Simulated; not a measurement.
According to r²SCAN+D4 (plane waves, PAW), Ag in the fcc (Cu type) structure (Fm-3m) relaxes to a = 4.084 Å. Ag has 12 nearest neighbours from 2.89 Å (cuboctahedral).

Electronic character: metallic (no gap).

Measured, for comparison: a (Å) 4.062 [static lattice; 0 K; as given in Daniel Mejia-Rodriguez, S. B. Trickey, Physical review. B. (2018), arXiv:1807.09216] against 4.084. The calculation is for a static lattice.

The r²SCAN+D4 relaxation kept the symmetry of its start. The run is not spin-polarised. The pairwise dispersion correction was not fitted to metals. Spin–orbit coupling is left out wherever it is not named.

Potentials: the later of the program's two PAW sets.
